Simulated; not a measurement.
# AlHO (singlet): one geometry, many settings at scale of all distances = 1.324

Aim: run AlHO (singlet) at one geometry under a spread of methods and options, and see what each costs and gives.

Computed with an electronic-structure code, Gaussian basis. Level: the settings change from run to run.

27 further runs of the same task are left out: 18 for a known fault of the program, 5 that didn't finish, 4 set aside as unsound or not needed.

### Step 1. The geometry

The geometry derives from a PBE0/def2-TZVP stationary point (not a proven minimum). All distances are scaled together.

3 atoms, charge 0, spin multiplicity 1.

Atoms are counted from 1 here; the program's logs count them from 0.

Bond lengths: Al1–O2 2.217 Å, O2–H3 1.258 Å. Angles: Al1–O2–H3 180.0°.

### Step 2. CCSD(T) on RHF/STO-3G

The input, in.yaml:

```yaml
crystal:
  periodic: [false, false, false]
  atoms:
    - {symbol: Al, position_ang: [0.000000, 0.000000, 1.897281]}
    - {symbol: O, position_ang: [0.000000, 0.000000, -0.319717]}
    - {symbol: H, position_ang: [0.000000, 0.000000, -1.577565]}
basis:
  gaussian: {orbitals: STO-3G}
magnetization: {spin_polarized: false}
correlation: {method: ccsd_t, electrons: valence}
accuracy: high
```

Run with:

```console
dft run in.yaml --threads 1 --pin off --events-out ev --progress --plain --max-ram 2393MiB
```

Log, cut to the lines that bear on the results:

```text
Functional definition: HF
  name "HF"
  cite "Fock, Z. Phys. 61, 126 (1930) doi:10.1007/BF01340294"
  parent pbe
[...]
238 factors; integrals over basis functions are off by at most 2.8e-8 eV
[...]
mean field -8523.51904756 eV, -313.2335475493 hartree, gradient 1.9e-8 eV, S^2 0.000000; 0 other end points of the search recorded, 0 dependent functions left out
6 core orbitals not correlated: weight in the atoms' cores, before any rotation towards them, 1.000 or more for the frozen orbitals, at most 0.000 for the correlated occupied ones
reference -8523.51904756 eV, -313.2335475493 hartree; 5, 5 occupied and 4, 4 virtual orbitals, 238 factors
second order -1.80631209 eV of doubles, -0.00000000 eV of singles
cycle   1  -2.11954654 eV  change   -3.1e-1 eV  update   1.5e-1
[...]
cycle  26  -2.62100747 eV  change   5.2e-10 eV  update  3.4e-10
perturbative correction -0.25125204 eV, -0.0092333421 hartree
Total energy: -8526.39130708 eV, -313.3391011395 hartree
```

Run time: 0.3 s. Hardware: 1 thread of AMD EPYC 7R43, shared host.

From the report: correlation -2.8723 eV; T1 0.051; largest double amplitude 0.10.

### Step 3. CASCI(8,4)/6-31G

Edit in.yaml of step 2 so:

```diff
@@ -7,5 +7,4 @@
 basis:
-  gaussian: {orbitals: STO-3G}
-magnetization: {spin_polarized: false}
-correlation: {method: ccsd_t, electrons: valence}
+  gaussian: {orbitals: 6-31G}
+correlation: {active_space: {window: {electrons: 8, orbitals: 4}, fixed_orbitals: true}}
 accuracy: high
```

The command is unchanged.

Log:

```text
Functional definition: HF
  name "HF"
  cite "Fock, Z. Phys. 61, 126 (1930) doi:10.1007/BF01340294"
  parent pbe
  exchange = exact_x
  correlation = 0
459 factors; integrals over basis functions are off by at most 3.5e-9 eV
mean field evaluation 1: about -8628.1256 eV, gradient 4.4e1 eV
mean field evaluation 2: about -8628.1268 eV, gradient 4.4e1 eV
mean field evaluation 4: about -8632.4625 eV, gradient 3.0e0 eV
mean field evaluation 8: about -8632.5167 eV, gradient 1.6e-3 eV
mean field -8632.51674418 eV, -317.2391390185 hartree, gradient 7.6e-8 eV, S^2 0.000000; 0 other end points of the search recorded, 0 dependent functions left out
reference -8632.51674418 eV, -317.2391390185 hartree; 11, 11 occupied and 13, 13 virtual orbitals, 459 factors
state -8632.51674418 eV, -317.2391390185 hartree
Total energy: -8632.51674418 eV, -317.2391390185 hartree
```

Run time: 0.3 s. Hardware: 1 thread of AMD EPYC 7R43, shared host.

From the report: 1 determinant; active occupations 2.00, 2.00, 2.00, 2.00. With so small a space the active step adds no correlation: the energy is the mean field's.

### Step 4. CISDTQ/STO-3G

Edit in.yaml of step 3 so:

```diff
@@ -7,4 +7,4 @@
 basis:
-  gaussian: {orbitals: 6-31G}
-correlation: {active_space: {window: {electrons: 8, orbitals: 4}, fixed_orbitals: true}}
-accuracy: high
+  gaussian: {orbitals: STO-3G}
+correlation: {active_space: {ras: {orbitals: [5, 0, 4], electrons: 10, max_holes: 4, max_particles: 4}, fixed_orbitals: true}}
+scf: {lower_state_search: light}
```

Launched as before.

Log:

```text
Functional definition: HF
  name "HF"
  cite "Fock, Z. Phys. 61, 126 (1930) doi:10.1007/BF01340294"
  parent pbe
  exchange = exact_x
  correlation = 0
174 factors; integrals over basis functions are off by at most 2.0e-5 eV
mean field evaluation 1: about -8518.6310 eV, gradient 3.1e1 eV
mean field evaluation 2: about -8518.6649 eV, gradient 3.1e1 eV
mean field evaluation 4: about -8523.4532 eV, gradient 3.3e0 eV
mean field evaluation 8: about -8523.5190 eV, gradient 2.9e-3 eV
mean field -8523.51903403 eV, -313.2335470518 hartree, gradient 4.4e-6 eV, S^2 0.000000; 0 other end points of the search recorded, 0 dependent functions left out
reference -8523.51903403 eV, -313.2335470518 hartree; 11, 11 occupied and 4, 4 virtual orbitals, 174 factors
state -8526.41202186 eV, -313.3398623935 hartree
Total energy: -8526.41202186 eV, -313.3398623935 hartree
```

Wall time 0.85 s (1 thread of AMD EPYC 7R43, shared host).

From the report: 2,125 determinants.

### Step 5. CISD/6-31G*

The input, in.yaml:

```yaml
crystal:
  periodic: [false, false, false]
  atoms:
    - {symbol: Al, position_ang: [0.000000, 0.000000, 1.897281]}
    - {symbol: O, position_ang: [0.000000, 0.000000, -0.319717]}
    - {symbol: H, position_ang: [0.000000, 0.000000, -1.577565]}
basis:
  gaussian: {orbitals: "6-31G*"}
correlation: {active_space: {ras: {orbitals: [5, 0, 25], electrons: 10, max_holes: 2, max_particles: 2}, fixed_orbitals: true}}
```

The command is unchanged.

Log:

```text
Functional definition: HF
  name "HF"
  cite "Fock, Z. Phys. 61, 126 (1930) doi:10.1007/BF01340294"
  parent pbe
  exchange = exact_x
  correlation = 0
322 factors; integrals over basis functions are off by at most 9.6e-4 eV
mean field evaluation 1: about -8628.4250 eV, gradient 4.4e1 eV
mean field evaluation 2: about -8628.4263 eV, gradient 4.4e1 eV
mean field evaluation 4: about -8632.7681 eV, gradient 3.1e0 eV
mean field evaluation 8: about -8632.8239 eV, gradient 2.7e-3 eV
mean field -8632.82388294 eV, -317.2504261597 hartree, gradient 2.6e-6 eV, S^2 0.000000; 0 other end points of the search recorded, 0 dependent functions left out
reference -8632.82388294 eV, -317.2504261597 hartree; 11, 11 occupied and 25, 25 virtual orbitals, 322 factors
state -8639.32055693 eV, -317.4891745252 hartree
Total energy: -8639.32055693 eV, -317.4891745252 hartree
```

Run time: 1 s. Hardware: 1 thread of AMD EPYC 7R43, shared host.

From the report: 6,152 determinants.

### Step 6. NEVPT2(4,5)/6-31G

The input, in.yaml:

```yaml
crystal:
  periodic: [false, false, false]
  atoms:
    - {symbol: Al, position_ang: [0.000000, 0.000000, 1.897281]}
    - {symbol: O, position_ang: [0.000000, 0.000000, -0.319717]}
    - {symbol: H, position_ang: [0.000000, 0.000000, -1.577565]}
basis:
  gaussian: {orbitals: 6-31G}
correlation: {method: sc_nevpt2, electrons: valence, active_space: {window: {electrons: 4, orbitals: 5}}}
```

Launched as before.

Log, cut to the lines that bear on the results:

```text
Functional definition: HF
  name "HF"
  cite "Fock, Z. Phys. 61, 126 (1930) doi:10.1007/BF01340294"
  parent pbe
[...]
245 factors; integrals over basis functions are off by at most 2.5e-4 eV
[...]
mean field -8632.51665463 eV, -317.2391357276 hartree, gradient 6.2e-6 eV, S^2 0.000000; 0 other end points of the search recorded, 0 dependent functions left out
reference -8632.51665463 eV, -317.2391357276 hartree; 11, 11 occupied and 13, 13 virtual orbitals, 245 factors
state -8634.34648001 eV, -317.3063805703 hartree
state -8634.34648001 eV, -317.3063805703 hartree; corrected -8637.05207253 eV, -317.4058092614 hartree
state -8634.05872114 eV, -317.2958056268 hartree
state -8634.05872114 eV, -317.2958056268 hartree; corrected -8637.45183719 eV, -317.4205003416 hartree
state -8634.05872114 eV, -317.2958056268 hartree; corrected -8637.45183719 eV, -317.4205003416 hartree
WARN: the results are in doubt because another end's mean lies 0.288 eV lower, and its corrected mean 0.400 eV higher
Total energy: -8637.45183719 eV, -317.4205003416 hartree
In doubt: another end's mean lies 0.288 eV lower, and its corrected mean 0.400 eV higher
```

It took 1.3 s on 1 thread of AMD EPYC 7R43, shared host.

From the report: 28 determinants; active occupations 1.94, 1.91, 0.06, 0.04, 0.04. The program marks this result as in doubt; its last lines say why.

### Step 7. All runs side by side

Where basis and cores are those of an earlier FCI/6-31G run (-8637.8312 eV), and the state is the same kind, the miss against it is given. † marks a result that the program doubts.

```
                level         correlated  functions  energy (eV)  from FCI (meV)    time
CCSD(T) on RHF/STO-3G            valence         15   -8526.3913                   0.3 s
     CASCI(8,4)/6-31G                            24   -8632.5167          5314.4   0.3 s
        CISDTQ/STO-3G  outside noble gas         15   -8526.4120                  0.85 s
          CISD/6-31G*            valence         36   -8639.3206                     1 s
  NEVPT2(4,5)/6-31G †            valence         24   -8637.4518                   1.3 s
```

### Step 8. Results

```
quantity                         value
    runs                             5
quickest  CCSD(T) on RHF/STO-3G, 0.3 s
 slowest    NEVPT2(4,5)/6-31G †, 1.3 s
```

**Reading.** Total energies in different bases, with other cores or another treatment of relativity can't be set against each other. NEVPT2(4,5)/6-31G † took 4 times as long as CCSD(T) on RHF/STO-3G; the jobs differ in more than the method. Hartree-Fock, CASSCF and CASCI lack dynamic correlation by design.
